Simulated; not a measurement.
# PN (singlet): one geometry, many settings at distance N1–P2 = 1.479 Å

Aim: run PN (singlet) at one geometry under a spread of methods and options, and see what each costs and gives.

Computed with an electronic-structure code, Gaussian basis. Level: the settings change from run to run.

29 further runs of the same task are left out: 5 for a known fault of the program, 20 that didn't finish, 4 set aside as unsound or not needed.

**1. The geometry**

The geometry derives from a PBE0/def2-TZVP stationary point (not a proven minimum). One bond is set to the value named and the two fragments are kept rigid.

2 atoms, charge 0, spin multiplicity 1.

Atoms are counted from 1 here; the program's logs count them from 0.

Bond lengths: N1–P2 1.479 Å.

As a file:

```xyz
2
NP
N     0.0000    0.0000    0.0000
P     0.0000    0.0000    1.4794
```

**2. MP2 on RHF/def2-SVP**

Contents of in.yaml:

```yaml
crystal:
  periodic: [false, false, false]
  atoms:
    - {symbol: N, position_ang: [0.000000, 0.000000, 0.000000]}
    - {symbol: P, position_ang: [0.000000, 0.000000, 1.479400]}
basis:
  gaussian: {orbitals: def2-SVP}
magnetization: {spin_polarized: false}
correlation: {method: mp2, electrons: outside_noble_gas}
scf: {lower_state_search: off}
```

The run is started by

```bash
dft run in.yaml --threads 1 --pin off --events-out ev --progress --plain --max-ram 2393MiB
```

The program printed:

```text
Functional definition: HF
  name "HF"
  cite "Fock, Z. Phys. 61, 126 (1930) doi:10.1007/BF01340294"
  parent pbe
  exchange = exact_x
  correlation = 0
these checks for a lower state are left out or cut short: stability, starts, cluster_reference, orbital_swaps, neighbouring_geometries, increment
300 factors; integrals over basis functions are off by at most 1.0e-3 eV
mean field evaluation 1: about -10744.8358 eV, gradient 3.5e1 eV
mean field evaluation 2: about -10744.8379 eV, gradient 3.5e1 eV
mean field evaluation 4: about -10748.0701 eV, gradient 2.1e0 eV
mean field evaluation 8: about -10748.1006 eV, gradient 5.5e-4 eV
mean field -10748.10057826 eV, -394.9854109270 hartree, gradient 2.3e-6 eV, S^2 0.000000; 0 other end points of the search recorded, 0 dependent functions left out
6 core orbitals not correlated: weight in the atoms' cores, before any rotation towards them, 1.000 or more for the frozen orbitals, at most 0.000 for the correlated occupied ones
reference -10748.10057826 eV, -394.9854109270 hartree; 5, 5 occupied and 21, 21 virtual orbitals, 300 factors
second order -7.85006315 eV of doubles, -0.00000000 eV of singles
Total energy: -10755.95064141 eV, -395.2738954267 hartree
Checks for a lower state left out: stability, starts, cluster_reference, orbital_swaps, neighbouring_geometries, increment
```

It took 0.12 s on 1 thread of Arm Neoverse V1, shared host.

**3. MP2 on RHF/6-31++G****

Contents of in.yaml:

```yaml
crystal:
  periodic: [false, false, false]
  atoms:
    - {symbol: N, position_ang: [0.000000, 0.000000, 0.000000]}
    - {symbol: P, position_ang: [0.000000, 0.000000, 1.479400]}
basis:
  gaussian: {orbitals: "6-31++G**"}
magnetization: {spin_polarized: false}
correlation: {method: mp2, electrons: valence}
```

Launched as before.

The program printed:

```text
Functional definition: HF
  name "HF"
  cite "Fock, Z. Phys. 61, 126 (1930) doi:10.1007/BF01340294"
  parent pbe
  exchange = exact_x
  correlation = 0
369 factors; integrals over basis functions are off by at most 1.1e-3 eV
mean field evaluation 1: about -10748.1795 eV, gradient 3.9e1 eV
mean field evaluation 2: about -10748.1890 eV, gradient 3.9e1 eV
mean field evaluation 4: about -10751.9472 eV, gradient 2.3e0 eV
mean field evaluation 8: about -10751.9810 eV, gradient 5.5e-4 eV
mean field -10751.98096399 eV, -395.1280124721 hartree, gradient 2.0e-6 eV, S^2 0.000000; 0 other end points of the search recorded, 0 dependent functions left out; unrestricted orbitals would lower it
mean field evaluation 16: about -10752.2552 eV, gradient 6.2e-2 eV
6 core orbitals not correlated: weight in the atoms' cores, before any rotation towards them, 1.000 or more for the frozen orbitals, at most 0.000 for the correlated occupied ones
reference -10751.98096399 eV, -395.1280124721 hartree; 5, 5 occupied and 31, 31 virtual orbitals, 369 factors
second order -7.91662756 eV of doubles, -0.00000000 eV of singles
Total energy: -10759.89759155 eV, -395.4189431690 hartree
```

It took 0.21 s on 1 thread of Arm Neoverse V1, shared host.

**4. CCSD on RHF/pcseg-2**

in.yaml: that of step 3 with these lines changed.

```diff
@@ -6,4 +6,5 @@
 basis:
-  gaussian: {orbitals: "6-31++G**"}
+  gaussian: {orbitals: pcseg-2}
 magnetization: {spin_polarized: false}
-correlation: {method: mp2, electrons: valence}
+correlation: {method: ccsd, electrons: all, diis_vectors: 4}
+accuracy: high
```

The command is unchanged.

The program printed (excerpt; [...] marks lines left out):

```text
Functional definition: HF
  name "HF"
  cite "Fock, Z. Phys. 61, 126 (1930) doi:10.1007/BF01340294"
  parent pbe
[...]
917 factors; integrals over basis functions are off by at most 3.4e-9 eV
[...]
mean field -10753.13567568 eV, -395.1704473441 hartree, gradient 6.0e-8 eV, S^2 0.000000; 0 other end points of the search recorded, 0 dependent functions left out; unrestricted orbitals would lower it
reference -10753.13567568 eV, -395.1704473441 hartree; 11, 11 occupied and 53, 53 virtual orbitals, 917 factors
second order -11.08914614 eV of doubles, -0.00000000 eV of singles
cycle   1  -10.45318335 eV  change    6.4e-1 eV  update   1.2e-1
[...]
cycle  22  -11.02719083 eV  change    1.4e-9 eV  update   2.1e-9
WARN: the results are in doubt because among natural orbitals full CI differs from the method by -0.089 eV
Total energy: -10764.16286651 eV, -395.5756891327 hartree
In doubt: among natural orbitals full CI differs from the method by -0.089 eV
```

Run time: 2.7 s. Hardware: 1 thread of Arm Neoverse V1, shared host.

From the report: correlation -11.0272 eV; T1 0.013; largest double amplitude 0.11. The program marks this result as in doubt; its last lines say why.

**5. CCSDTQ on RHF/6-31G**

Contents of in.yaml:

```yaml
crystal:
  periodic: [false, false, false]
  atoms:
    - {symbol: N, position_ang: [0.000000, 0.000000, 0.000000]}
    - {symbol: P, position_ang: [0.000000, 0.000000, 1.479400]}
basis:
  gaussian: {orbitals: 6-31G}
magnetization: {spin_polarized: false}
correlation: {method: ccsdtq, electrons: valence, diis_vectors: 12}
accuracy: high
scf: {lower_state_search: off}
```

The command is unchanged.

The program printed (excerpt; [...] marks lines left out):

```text
Functional definition: HF
  name "HF"
  cite "Fock, Z. Phys. 61, 126 (1930) doi:10.1007/BF01340294"
  parent pbe
[...]
463 factors; integrals over basis functions are off by at most 3.5e-9 eV
[...]
mean field -10749.60334492 eV, -395.0406365830 hartree, gradient 3.1e-8 eV, S^2 0.000000; 0 other end points of the search recorded, 0 dependent functions left out
6 core orbitals not correlated: weight in the atoms' cores, before any rotation towards them, 1.000 or more for the frozen orbitals, at most 0.000 for the correlated occupied ones
reference -10749.60334492 eV, -395.0406365830 hartree; 5, 5 occupied and 11, 11 virtual orbitals, 463 factors
second order -5.87927516 eV of doubles, -0.00000000 eV of singles
cycle   1  -4.98704241 eV  change    8.9e-1 eV  update   1.3e-1
[...]
cycle  24  -5.72979776 eV  change  -9.4e-10 eV  update  3.5e-10
Total energy: -10755.33314268 eV, -395.2512027668 hartree
Checks for a lower state left out: stability, starts, cluster_reference, orbital_swaps, neighbouring_geometries, increment
```

It took 8.5 s on 1 thread of Arm Neoverse V1, shared host.

From the report: correlation -5.7298 eV; T1 0.014; largest double amplitude 0.15.

**6. CCSD(T) on UHF/pcseg-2**

Contents of in.yaml:

```yaml
crystal:
  periodic: [false, false, false]
  atoms:
    - {symbol: N, position_ang: [0.000000, 0.000000, 0.000000]}
    - {symbol: P, position_ang: [0.000000, 0.000000, 1.479400]}
basis:
  gaussian: {orbitals: pcseg-2, fitting: {mean_field: def2-universal-jkfit}}
magnetization: {spin_polarized: true, initial_magnetization: 0}
correlation: {method: ccsd_t, electrons: outside_noble_gas, diis_vectors: 4}
```

The command is unchanged.

The program printed (excerpt; [...] marks lines left out):

```text
Functional definition: HF
  name "HF"
  cite "Fock, Z. Phys. 61, 126 (1930) doi:10.1007/BF01340294"
  parent pbe
[...]
205 factors; integrals over basis functions are off by at most 8.2e-1 eV
[...]
mean field -10753.39790619 eV, -395.1800841375 hartree, gradient 7.8e-7 eV, S^2 0.676160; 11 other end points of the search recorded, 0 dependent functions left out
determinant -10753.39790619 eV, -395.1800841375 hartree, with singles and doubles -10762.29883482 eV, -395.5071872316 hartree
determinant -10749.71772381 eV, -395.0448399295 hartree, with singles and doubles -10757.48283359 eV, -395.3302024507 hartree
determinant -10746.26000364 eV, -394.9177710571 hartree, with singles and doubles -10753.41842497 eV, -395.1808381887 hartree
determinant -10753.13400281 eV, -395.1703858671 hartree, with singles and doubles -10762.39081007 eV, -395.5105672594 hartree
6 core orbitals not correlated: weight in the atoms' cores, before any rotation towards them, 1.000 or more for the frozen orbitals, at most 0.000 for the correlated occupied ones
reference -10753.39790619 eV, -395.1800841375 hartree; 5, 5 occupied and 53, 53 virtual orbitals, 205 factors
second order -7.57468124 eV of doubles, -0.00000000 eV of singles
cycle   1  -8.86915841 eV  change   -5.2e-1 eV  update   2.5e-2
[...]
cycle  12  -8.92290198 eV  change   -2.4e-6 eV  update   3.3e-6
perturbative correction -0.54693631 eV, -0.0200995388 hartree
Total energy: -10762.86774448 eV, -395.5280942758 hartree
```

It took 4.3 s on 1 thread of Arm Neoverse V1, shared host.

From the report: ⟨S²⟩ of the determinant 0.676 (pure singlet: 0.00); correlation -9.4698 eV; T1 0.102; largest double amplitude 0.12. The determinant is far from a pure spin state, so its energy mixes those of several spin states (harmless only where they are near-degenerate, as at dissociation).

**7. CCSDT on RHF/cc-pVDZ**

Contents of in.yaml:

```yaml
crystal:
  periodic: [false, false, false]
  atoms:
    - {symbol: N, position_ang: [0.000000, 0.000000, 0.000000]}
    - {symbol: P, position_ang: [0.000000, 0.000000, 1.479400]}
basis:
  gaussian: {orbitals: cc-pVDZ, fitting: {mean_field: def2-universal-jkfit}}
magnetization: {spin_polarized: false}
correlation: {method: ccsdt, electrons: all}
accuracy: high
scf: {lower_state_search: light}
output: {forces: true}
```

Launched as before.

The program printed (excerpt; [...] marks lines left out):

```text
Functional definition: HF
  name "HF"
  cite "Fock, Z. Phys. 61, 126 (1930) doi:10.1007/BF01340294"
  parent pbe
[...]
205 factors; integrals over basis functions are off by at most 1.1e-2 eV
[...]
mean field -10752.41303108 eV, -395.1438906449 hartree, gradient 3.8e-9 eV, S^2 0.000000; 0 other end points of the search recorded, 0 dependent functions left out; unrestricted orbitals would lower it
[...]
reference -10752.41303108 eV, -395.1438906449 hartree; 11, 11 occupied and 21, 21 virtual orbitals, 205 factors
second order -8.09563312 eV of doubles, -0.00000000 eV of singles
cycle   1  -7.63168145 eV  change    4.6e-1 eV  update   1.3e-1
[...]
cycle  23  -8.57341010 eV  change   -1.3e-9 eV  update  3.6e-10
[...]
Total energy: -10760.98644118 eV, -395.4589576546 hartree
Atom 0 at     0.000000     0.000000     0.000000 Å, force    -0.000000     0.000000    -2.875493 eV/Å
Atom 1 at     0.000000     0.000000     1.479400 Å, force     0.000000    -0.000000     2.875493 eV/Å
Dipole moment:    -0.000000    -0.000000     0.498909 e Å
```

Wall time 61 s (1 thread of Arm Neoverse V1, shared host); peak memory 0.41 GiB.

From the report: correlation -8.5734 eV; T1 0.012; largest double amplitude 0.14.

**8. The runs in one table**

Where basis and cores are those of an earlier FCI/6-31G run (-10755.3428 eV), and the state is the same kind, the miss against it is given. † marks a result that the program doubts.

| level | correlated | functions | energy (eV) | from FCI (meV) | time |
| --- | --- | --- | --- | --- | --- |
| MP2 on RHF/def2-SVP | outside noble gas | 32 | -10755.9506 |  | 0.12 s |
| MP2 on RHF/6-31++G** | valence | 42 | -10759.8976 |  | 0.21 s |
| CCSD on RHF/pcseg-2 † | all | 64 | -10764.1629 |  | 2.7 s |
| CCSDTQ on RHF/6-31G | valence | 22 | -10755.3331 | 9.6 | 8.5 s |
| CCSD(T) on UHF/pcseg-2 | outside noble gas | 64 | -10762.8677 |  | 4.3 s |
| CCSDT on RHF/cc-pVDZ | all | 32 | -10760.9864 |  | 61 s |

**9. Outcome**

| quantity | value |
| --- | --- |
| runs | 6 |
| quickest | MP2 on RHF/def2-SVP, 0.12 s |
| slowest | CCSDT on RHF/cc-pVDZ, 61 s |

In words: Total energies in different bases, with other cores or another treatment of relativity can't be set against each other. CCSDT on RHF/cc-pVDZ took 504 times as long as MP2 on RHF/def2-SVP; the jobs differ in more than the method.
